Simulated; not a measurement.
**AlSO (doublet): one geometry, many settings**

What do other methods and options give for AlSO (doublet) at this geometry, and how long do they take?

The runs use an electronic-structure code, Gaussian basis; the settings change from run to run.

25 further runs of the same task are left out: 12 for a known fault of the program, 4 that didn't finish, 9 set aside as unsound or not needed. Runs told in other sessions of the task aren't counted.

## Step 1: The geometry

The geometry is a PBE0/def2-TZVP stationary point (not a proven minimum).

3 atoms, charge 0, spin multiplicity 2.

Atoms are counted from 1 here; the program's logs count them from 0.

Bond lengths: Al1–O2 1.721 Å, O2–S3 1.597 Å. Angles: Al1–O2–S3 180.0°.

## Step 2: HF (UHF)/cc-pVDZ

Contents of in.yaml:

```yaml
crystal:
  periodic: [false, false, false]
  atoms:
    - {symbol: Al, position_ang: [0.000000, 0.000000, 1.679600]}
    - {symbol: O, position_ang: [0.000000, 0.000000, -0.041100]}
    - {symbol: S, position_ang: [0.000000, 0.000000, -1.638500]}
basis:
  gaussian: {orbitals: cc-pVDZ}
magnetization: {spin_polarized: true, initial_magnetization: 1}
hamiltonian: {xc: hf}
scf: {lower_state_search: off}
output: {forces: true, orbitals: {seedname: orbitals}}
```

Command:

```bash
$ dft run in.yaml --threads 1 --pin off --events-out ev --progress --plain --max-ram 2393MiB
```

What it wrote:

```text
Functional definition: HF
  name "HF"
  cite "Fock, Z. Phys. 61, 126 (1930) doi:10.1007/BF01340294"
  parent pbe
  exchange = exact_x
  correlation = 0
these checks for a lower state are left out or cut short: stability, starts, cluster_reference, orbital_swaps, neighbouring_geometries, increment
503 factors; integrals over basis functions are off by at most 1.2e-3 eV
mean field evaluation 1: about -19435.5824 eV, gradient 1.9e1 eV
mean field evaluation 2: about -19435.5885 eV, gradient 1.9e1 eV
mean field evaluation 4: about -19437.2851 eV, gradient 2.3e0 eV
mean field evaluation 8: about -19437.3503 eV, gradient 1.4e-1 eV
mean field -19437.35088815 eV, -714.3094700298 hartree, gradient 3.1e-6 eV, S^2 0.760937; 0 other end points of the search recorded, 0 dependent functions left out
the calculation of the forces begins
reference -19437.35088815 eV, -714.3094700298 hartree; 19, 18 occupied and 31, 32 virtual orbitals, 503 factors
Total energy: -19437.35088815 eV, -714.3094700298 hartree
Atom 0 at     0.000000     0.000000     1.679600 Å, force     0.000000    -0.000000     0.347449 eV/Å
Atom 1 at     0.000000     0.000000    -0.041100 Å, force    -0.000000     0.000000     0.494911 eV/Å
Atom 2 at     0.000000     0.000000    -1.638500 Å, force     0.000000     0.000000    -0.842360 eV/Å
Dipole moment:     0.000000     0.000000     0.164725 e Å
Checks for a lower state left out: stability, starts, cluster_reference, orbital_swaps, neighbouring_geometries, increment
```

Run time: 0.51 s. Hardware: 1 thread of INTEL XEON PLATINUM 8581C at 2.10GHz, shared host.

From the report: ⟨S²⟩ of the determinant 0.761 (pure doublet: 0.75).

## Step 3: NEVPT2(5,3)/cc-pVDZ

Contents of in.yaml:

```yaml
crystal:
  periodic: [false, false, false]
  atoms:
    - {symbol: Al, position_ang: [0.000000, 0.000000, 1.679600]}
    - {symbol: O, position_ang: [0.000000, 0.000000, -0.041100]}
    - {symbol: S, position_ang: [0.000000, 0.000000, -1.638500]}
basis:
  gaussian: {orbitals: cc-pVDZ, point_charges: [{charge: -0.50, position_ang: [4.695, -0.230, 0.173]}]}
magnetization: {spin_polarized: false, initial_magnetization: 1}
correlation: {method: sc_nevpt2, electrons: outside_noble_gas, active_space: {window: {electrons: 5, orbitals: 3}}}
```

The command is unchanged.

What it wrote, shortened:

```text
Functional definition: HF
  name "HF"
  cite "Fock, Z. Phys. 61, 126 (1930) doi:10.1007/BF01340294"
  parent pbe
[...]
503 factors; integrals over basis functions are off by at most 1.2e-3 eV
[...]
mean field -19437.28624144 eV, -714.3070943071 hartree, gradient 7.8e-6 eV, S^2 0.750000; 7 other end points of the search recorded, 0 dependent functions left out
reference -19437.28624144 eV, -714.3070943071 hartree; 19, 18 occupied and 31, 32 virtual orbitals, 503 factors
state -19437.28624144 eV, -714.3070943071 hartree
state -19437.28624144 eV, -714.3070943071 hartree; corrected -19446.25488337 eV, -714.6366858190 hartree
WARN: 2 active orbitals are nearly empty or full. The corrections depend on them more than the energy does, and are more stable in an active space without them
Total energy: -19446.25488337 eV, -714.6366858190 hartree
```

Wall time 2.3 s (1 thread of INTEL XEON PLATINUM 8581C at 2.10GHz, shared host).

From the report: 3 determinants; active occupations 2.00, 2.00, 1.00. The report marks this result as in doubt.

## Step 4: CASCI(9,6)/STO-3G

Contents of in.yaml:

```yaml
crystal:
  periodic: [false, false, false]
  atoms:
    - {symbol: Al, position_ang: [0.000000, 0.000000, 1.679600]}
    - {symbol: O, position_ang: [0.000000, 0.000000, -0.041100]}
    - {symbol: S, position_ang: [0.000000, 0.000000, -1.638500]}
basis:
  gaussian: {orbitals: STO-3G}
magnetization: {spin_polarized: false, initial_magnetization: 1}
correlation: {active_space: {window: {electrons: 9, orbitals: 6}, fixed_orbitals: true, states: [{multiplicity: 2, weights: [0.5, 1, 1, 0.5]}, {multiplicity: 4, weights: [1]}], root: 0}}
```

Launched as before.

What it wrote:

```text
Functional definition: HF
  name "HF"
  cite "Fock, Z. Phys. 61, 126 (1930) doi:10.1007/BF01340294"
  parent pbe
  exchange = exact_x
  correlation = 0
393 factors; integrals over basis functions are off by at most 3.3e-8 eV
mean field evaluation 1: about -19209.6425 eV, gradient 1.4e1 eV
mean field evaluation 2: about -19209.7174 eV, gradient 1.4e1 eV
mean field evaluation 4: about -19210.7143 eV, gradient 2.3e0 eV
mean field evaluation 8: about -19210.7525 eV, gradient 1.0e-4 eV
mean field evaluation 16: about -19210.7518 eV, gradient 2.9e-3 eV
mean field -19210.75160451 eV, -705.9820999505 hartree, gradient 9.8e-7 eV, S^2 0.750000; 2 other end points of the search recorded, 0 dependent functions left out
reference -19210.75160451 eV, -705.9820999505 hartree; 19, 18 occupied and 4, 5 virtual orbitals, 393 factors
state -19211.07417157 eV, -705.9939540715 hartree
state -19211.05249580 eV, -705.9931575018 hartree
state -19206.52670575 eV, -705.8268377850 hartree
state -19205.71578264 eV, -705.7970369103 hartree
state -19205.98749407 eV, -705.8070221214 hartree
Total energy: -19211.07417157 eV, -705.9939540715 hartree
```

Wall time 0.21 s (1 thread of INTEL XEON PLATINUM 8581C at 2.10GHz, shared host).

From the report: 28 determinants; active occupations (of the averaged states) 2.00, 2.00, 1.75, 1.36, 1.35, 0.54.

## Step 5: CCSD on ROHF/cc-pVDZ

Contents of in.yaml:

```yaml
crystal:
  periodic: [false, false, false]
  atoms:
    - {symbol: Al, position_ang: [0.000000, 0.000000, 1.679600]}
    - {symbol: O, position_ang: [0.000000, 0.000000, -0.041100]}
    - {symbol: S, position_ang: [0.000000, 0.000000, -1.638500]}
basis:
  gaussian: {orbitals: cc-pVDZ}
magnetization: {spin_polarized: false, initial_magnetization: 1}
correlation: {method: ccsd, electrons: valence}
output: {forces: true}
```

Same command.

What it wrote, shortened:

```text
Functional definition: HF
  name "HF"
  cite "Fock, Z. Phys. 61, 126 (1930) doi:10.1007/BF01340294"
  parent pbe
[...]
503 factors; integrals over basis functions are off by at most 1.2e-3 eV
[...]
mean field -19437.22738458 eV, -714.3049313573 hartree, gradient 1.5e-6 eV, S^2 0.750000; 6 other end points of the search recorded, 0 dependent functions left out
[...]
determinant -19437.22738458 eV, -714.3049313573 hartree, with singles and doubles -19447.11062534 eV, -714.6681337563 hartree
determinant -19433.59804294 eV, -714.1715555122 hartree, with singles and doubles -19443.95404906 eV, -714.5521317175 hartree
11 core orbitals not correlated: weight in the atoms' cores, before any rotation towards them, 1.000 or more for the frozen orbitals, at most 0.000 for the correlated occupied ones
reference -19437.22738458 eV, -714.3049313573 hartree; 8, 7 occupied and 31, 32 virtual orbitals, 503 factors
second order -9.08501897 eV of doubles, -0.07593309 eV of singles
cycle   1  -9.88311018 eV  change    1.3e-4 eV  update   1.8e-3
[...]
cycle   9  -9.88407782 eV  change    7.1e-7 eV  update   1.1e-6
[...]
Total energy: -19447.11146240 eV, -714.6681645176 hartree
Atom 0 at     0.000000     0.000000     1.679600 Å, force     0.000000     0.000000     0.839407 eV/Å
Atom 1 at     0.000000     0.000000    -0.041100 Å, force    -0.000000     0.000000     1.031041 eV/Å
Atom 2 at     0.000000     0.000000    -1.638500 Å, force    -0.000000    -0.000000    -1.870448 eV/Å
Dipole moment:     0.000000     0.000000     0.183751 e Å
```

It took 4.8 s on 1 thread of INTEL XEON PLATINUM 8581C at 2.10GHz, shared host.

From the report: correlation -9.8841 eV; T1 0.025; largest double amplitude 0.11.

## Step 6: HF (ROHF)/cc-pVDZ

in.yaml: that of step 5 with these lines changed.

```diff
@@ -9,3 +9,3 @@
 magnetization: {spin_polarized: false, initial_magnetization: 1}
-correlation: {method: ccsd, electrons: valence}
-output: {forces: true}
+hamiltonian: {xc: hf}
+output: {forces: true, orbitals: {seedname: orbitals}}
```

The command is unchanged.

What it wrote, shortened:

```text
Functional definition: HF
  name "HF"
  cite "Fock, Z. Phys. 61, 126 (1930) doi:10.1007/BF01340294"
  parent pbe
[...]
503 factors; integrals over basis functions are off by at most 1.2e-3 eV
[...]
mean field -19437.22738458 eV, -714.3049313573 hartree, gradient 3.2e-5 eV, S^2 0.750000; 0 other end points of the search recorded, 0 dependent functions left out
[...]
reference -19437.22738458 eV, -714.3049313573 hartree; 19, 18 occupied and 31, 32 virtual orbitals, 503 factors
Total energy: -19437.22738458 eV, -714.3049313573 hartree
Atom 0 at     0.000000     0.000000     1.679600 Å, force     0.000000    -0.000000     0.339698 eV/Å
Atom 1 at     0.000000     0.000000    -0.041100 Å, force    -0.000000     0.000000     0.507673 eV/Å
Atom 2 at     0.000000     0.000000    -1.638500 Å, force     0.000000    -0.000000    -0.847372 eV/Å
Dipole moment:     0.000000     0.000000     0.162077 e Å
```

Wall time 0.57 s (1 thread of INTEL XEON PLATINUM 8581C at 2.10GHz, shared host).

## Step 7: BCCD on UHF/cc-pVDZ

Contents of in.yaml:

```yaml
crystal:
  periodic: [false, false, false]
  atoms:
    - {symbol: Al, position_ang: [0.000000, 0.000000, 1.679600]}
    - {symbol: O, position_ang: [0.000000, 0.000000, -0.041100]}
    - {symbol: S, position_ang: [0.000000, 0.000000, -1.638500]}
basis:
  gaussian: {orbitals: cc-pVDZ}
magnetization: {spin_polarized: true, initial_magnetization: 1}
correlation: {method: bccd, electrons: outside_noble_gas}
scf: {omitted_lower_state_checks: [cluster_reference]}
```

The command is unchanged.

What it wrote, shortened:

```text
Functional definition: HF
  name "HF"
  cite "Fock, Z. Phys. 61, 126 (1930) doi:10.1007/BF01340294"
  parent pbe
[...]
503 factors; integrals over basis functions are off by at most 1.2e-3 eV
[...]
mean field -19437.35088815 eV, -714.3094700298 hartree, gradient 3.1e-6 eV, S^2 0.760937; 10 other end points of the search recorded, 0 dependent functions left out
11 core orbitals not correlated: weight in the atoms' cores, before any rotation towards them, 1.000 or more for the frozen orbitals, at most 0.000 for the correlated occupied ones
reference -19437.35088815 eV, -714.3094700298 hartree; 8, 7 occupied and 31, 32 virtual orbitals, 503 factors
second order -9.00974259 eV of doubles, -0.00000000 eV of singles
cycle   1  -9.28756462 eV  change   -2.8e-1 eV  update   1.1e-1
[...]
cycle  12  -9.72913600 eV  change   -2.5e-6 eV  update   9.0e-6
Total energy: -19447.08002415 eV, -714.6670091832 hartree
Checks for a lower state left out: cluster_reference
```

Run time: 2.4 s. Hardware: 1 thread of INTEL XEON PLATINUM 8581C at 2.10GHz, shared host.

From the report: ⟨S²⟩ of the determinant 0.761 (pure doublet: 0.75); correlation -9.7291 eV; largest double amplitude 0.10.

## Step 8: CCSD(T) on UHF/cc-pVDZ

in.yaml: that of step 7 with these lines changed.

```diff
@@ -9,3 +9,2 @@
 magnetization: {spin_polarized: true, initial_magnetization: 1}
-correlation: {method: bccd, electrons: outside_noble_gas}
-scf: {omitted_lower_state_checks: [cluster_reference]}
+correlation: {method: ccsd_t, electrons: all}
```

The command is unchanged.

What it wrote, shortened:

```text
Functional definition: HF
  name "HF"
  cite "Fock, Z. Phys. 61, 126 (1930) doi:10.1007/BF01340294"
  parent pbe
[...]
503 factors; integrals over basis functions are off by at most 1.2e-3 eV
[...]
mean field -19437.35088815 eV, -714.3094700298 hartree, gradient 3.1e-6 eV, S^2 0.760937; 10 other end points of the search recorded, 0 dependent functions left out
determinant -19437.35088815 eV, -714.3094700298 hartree, with singles and doubles -19447.46716010 eV, -714.6812361669 hartree
determinant -19434.95834132 eV, -714.2215455555 hartree, with singles and doubles -19444.40759030 eV, -714.5687990507 hartree
determinant -19434.79895384 eV, -714.2156881737 hartree, with singles and doubles -19443.98975700 eV, -714.5534439602 hartree
reference -19437.35088815 eV, -714.3094700298 hartree; 19, 18 occupied and 31, 32 virtual orbitals, 503 factors
second order -9.39616759 eV of doubles, -0.00000000 eV of singles
cycle   1  -10.11632957 eV  change   -5.8e-5 eV  update   1.7e-3
[...]
cycle   7  -10.11724841 eV  change    6.2e-6 eV  update   7.2e-6
perturbative correction -0.28620936 eV, -0.0105180001 hartree
Total energy: -19447.75434592 eV, -714.6917900511 hartree
```

It took 12 s on 1 thread of INTEL XEON PLATINUM 8581C at 2.10GHz, shared host; peak memory 0.27 GiB.

From the report: ⟨S²⟩ of the determinant 0.761 (pure doublet: 0.75); correlation -10.4035 eV; T1 0.015; largest double amplitude 0.10.

## Step 9: CISD/cc-pVDZ

in.yaml: that of step 8 with these lines changed.

```diff
@@ -8,3 +8,5 @@
   gaussian: {orbitals: cc-pVDZ}
-magnetization: {spin_polarized: true, initial_magnetization: 1}
-correlation: {method: ccsd_t, electrons: all}
+magnetization: {spin_polarized: false, initial_magnetization: 1}
+correlation: {active_space: {ras: {orbitals: [7, 1, 31], electrons: 15, max_holes: 2, max_particles: 2}, fixed_orbitals: true}}
+accuracy: high
+output: {forces: true}
```

The command is unchanged.

What it wrote, shortened:

```text
Functional definition: HF
  name "HF"
  cite "Fock, Z. Phys. 61, 126 (1930) doi:10.1007/BF01340294"
  parent pbe
[...]
978 factors; integrals over basis functions are off by at most 3.6e-9 eV
[...]
mean field -19437.22754234 eV, -714.3049371550 hartree, gradient 6.7e-8 eV, S^2 0.750000; 6 other end points of the search recorded, 0 dependent functions left out
reference -19437.22754234 eV, -714.3049371550 hartree; 19, 18 occupied and 31, 32 virtual orbitals, 978 factors
state -19446.03880140 eV, -714.6287449531 hartree
[...]
Total energy: -19446.03880140 eV, -714.6287449531 hartree
Atom 0 at     0.000000     0.000000     1.679600 Å, force    -0.000000     0.000000     0.664142 eV/Å
Atom 1 at     0.000000     0.000000    -0.041100 Å, force     0.000000    -0.000000     0.880791 eV/Å
Atom 2 at     0.000000     0.000000    -1.638500 Å, force    -0.000000     0.000000    -1.544933 eV/Å
Dipole moment:    -0.000000     0.000000     0.180374 e Å
```

Run time: 14 s. Hardware: 1 thread of INTEL XEON PLATINUM 8581C at 2.10GHz, shared host.

From the report: 32,475 determinants.

## Step 10: CCSD(T) on ROHF/cc-pVDZ

in.yaml: that of step 9 with these lines changed.

```diff
@@ -9,4 +9,4 @@
 magnetization: {spin_polarized: false, initial_magnetization: 1}
-correlation: {active_space: {ras: {orbitals: [7, 1, 31], electrons: 15, max_holes: 2, max_particles: 2}, fixed_orbitals: true}}
+correlation: {method: ccsd_t, electrons: all}
 accuracy: high
-output: {forces: true}
+scf: {lower_state_search: off}
```

Launched as before.

What it wrote, shortened:

```text
Functional definition: HF
  name "HF"
  cite "Fock, Z. Phys. 61, 126 (1930) doi:10.1007/BF01340294"
  parent pbe
[...]
978 factors; integrals over basis functions are off by at most 3.6e-9 eV
[...]
mean field -19437.22754234 eV, -714.3049371550 hartree, gradient 6.7e-8 eV, S^2 0.750000; 0 other end points of the search recorded, 0 dependent functions left out
reference -19437.22754234 eV, -714.3049371550 hartree; 19, 18 occupied and 31, 32 virtual orbitals, 978 factors
second order -9.47237739 eV of doubles, -0.07621873 eV of singles
cycle   1  -9.76278881 eV  change   -2.1e-1 eV  update   1.1e-1
[...]
cycle  23  -10.23782160 eV  change  -4.3e-10 eV  update   3.4e-9
perturbative correction -0.28954489 eV, -0.0106405783 hartree
Total energy: -19447.75490882 eV, -714.6918107375 hartree
Checks for a lower state left out: stability, starts, cluster_reference, orbital_swaps, neighbouring_geometries, increment
```

Wall time 7.5 s (1 thread of INTEL XEON PLATINUM 8581C at 2.10GHz, shared host); peak memory 0.3 GiB.

From the report: correlation -10.5274 eV; T1 0.016; largest double amplitude 0.10.

## Step 11: The runs in one table

Where basis and cores are those of an earlier UCCSDT(Q)/cc-pVDZ run (-19447.4450 eV), and the records show the same count of frozen orbitals and kind of state, the miss against it is given; a blank cell means that this couldn't be shown. † marks a result that the program doubts.

```tsv
level	correlated	functions	energy (eV)	from UCCSDT(Q) (meV)	time
HF (UHF)/cc-pVDZ		50	-19437.3509	10094.1	0.51 s
NEVPT2(5,3)/cc-pVDZ (beside a point charge) †	outside noble gas	50	-19446.2549		2.3 s
CASCI(9,6)/STO-3G (lowest root of an average)		23	-19211.0742		0.21 s
CCSD on ROHF/cc-pVDZ	valence	50	-19447.1115	333.5	4.8 s
HF (ROHF)/cc-pVDZ		50	-19437.2274	10217.6	0.57 s
BCCD on UHF/cc-pVDZ	outside noble gas	50	-19447.0800	364.9	2.4 s
CCSD(T) on UHF/cc-pVDZ	all	50	-19447.7543		12 s
CISD/cc-pVDZ	outside noble gas	50	-19446.0388	1406.1	14 s
CCSD(T) on ROHF/cc-pVDZ	all	50	-19447.7549		7.5 s
```

## Step 12: Results

```
quantity                                                  value
    runs                                                      9
quickest  CASCI(9,6)/STO-3G (lowest root of an average), 0.21 s
 slowest                                     CISD/cc-pVDZ, 14 s
```

What this shows: Total energies in different bases, with other cores or another treatment of relativity can't be set against each other. CISD/cc-pVDZ took 64 times as long as CASCI(9,6)/STO-3G (lowest root of an average); the jobs differ in more than the method. Among the correlated runs with a miss given, it spans +333 to +1406 meV. Hartree-Fock, CASSCF and CASCI lack dynamic correlation by design.

Hardware for the timed runs behind this: one thread of Intel Xeon Platinum 8581C. The machines were shared with other jobs. The program was a development build.
